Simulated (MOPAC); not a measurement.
# PM6-DH+ run of C3H8S2 (1,3-propanedithiol)

We compute a structure relaxation of C3H8S2 (1,3-propanedithiol). 

The calculation is run with MOPAC 23.2.5.

5 further runs of the same task are left out: 1 that didn't finish, 4 set aside as unsound or not needed.

### 1 Starting point

C3H8S2 has 13 atoms, charge 0, and is taken as a singlet. SMILES: `SCCCS`. All atoms were displaced at random from a relaxed shape. The run starts from this shape.

Bond lengths: S1–C2 1.815 Å, C2–C3 1.522 Å, C3–C4 1.510 Å, C4–S5 1.829 Å, S1–H6 1.364 Å, C2–H7 1.094 Å, C2–H8 1.104 Å, C3–H9 1.091 Å, C3–H10 1.097 Å, C4–H11 1.074 Å, C4–H12 1.099 Å, S5–H13 1.354 Å. Some angles: S1–C2–C3 114.4°, C2–C3–C4 111.2°, C3–C4–S5 112.6°, S1–C2–H7 104.2°, S1–C2–H8 108.2°, C3–C2–H7 110.0°, C3–C2–H8 111.6°, C2–S1–H6 95.9°, C2–C3–H9 108.6°, C2–C3–H10 109.0°.

### 2 A structure relaxation at PM6-DH+

File calc.mop:

```
PM6-DH+ BONDS DISP MULLIK CYCLES=300 GNORM=0.01 THREADS=1 AUX(PRECISION=6)
C3H8S2 charge 0

S     -2.221371 +1    -0.364313 +1     0.750811 +1
C     -0.492577 +1    -0.794571 +1     1.095999 +1
C      0.526663 +1     0.061259 +1     0.357757 +1
C      0.402848 +1    -0.109989 +1    -1.137046 +1
S      1.621348 +1     0.893085 +1    -2.061786 +1
H     -2.173555 +1     0.874401 +1     1.319188 +1
H     -0.406917 +1    -1.837249 +1     0.776281 +1
H     -0.339509 +1    -0.755866 +1     2.188384 +1
H      0.356674 +1     1.107367 +1     0.618559 +1
H      1.534072 +1    -0.217977 +1     0.690073 +1
H     -0.575977 +1     0.154248 +1    -1.492567 +1
H      0.622663 +1    -1.147186 +1    -1.425541 +1
H      1.119966 +1     2.094475 +1    -1.688980 +1
```

On the command line:

```sh
$ mopac calc.mop
```

Q: Predict the results. Wanted: total energy at the end; dipole moment; HOMO energy; LUMO energy; HOMO–LUMO gap; dispersion energy; heat of formation.

Computed results:

Level: PM6-DH+.

```
               quantity           value
total energy at the end    -30.33891 Eh
          dipole moment          1.70 D
            HOMO energy        -9.00 eV
            LUMO energy         0.34 eV
          HOMO–LUMO gap         9.34 eV
      dispersion energy    -3.16 kJ/mol
      heat of formation  -10.7 kcal/mol
```

**Reading.** At the final geometry: Bond lengths: S1–C2 1.821 Å, C2–C3 1.523 Å, C3–C4 1.522 Å, C4–S5 1.820 Å, S1–H6 1.349 Å, C2–H7 1.109 Å, C2–H8 1.106 Å, C3–H9 1.110 Å, C3–H10 1.114 Å, C4–H11 1.108 Å, C4–H12 1.109 Å, S5–H13 1.349 Å. Some angles: S1–C2–C3 111.8°, C2–C3–C4 112.3°, C3–C4–S5 110.0°, S1–C2–H7 106.1°, S1–C2–H8 109.8°, C3–C2–H7 111.5°, C3–C2–H8 111.0°, C2–S1–H6 99.6°, C2–C3–H9 110.4°, C2–C3–H10 108.7°. The optimisation took 89 steps and changed the energy by -0.094 eV. Mulliken charges run from -0.37 on C2 to +0.25 on H6. The measured heat of formation at 298 K is -7.1 kcal/mol (CRC Handbook of Chemistry and Physics); the method is off by -3.6 kcal/mol.

**Sources of the measured values.**

CRC Handbook of Chemistry and Physics quotes, for the gas at 298.15 K: heat of formation -7.1 kcal/mol.

Time and hardware: the MOPAC run behind this (13 atoms in its input) took 0.28 s on one thread of Intel Xeon 6975P-C (Granite Rapids). The host was shared with other jobs, which can slow a run.
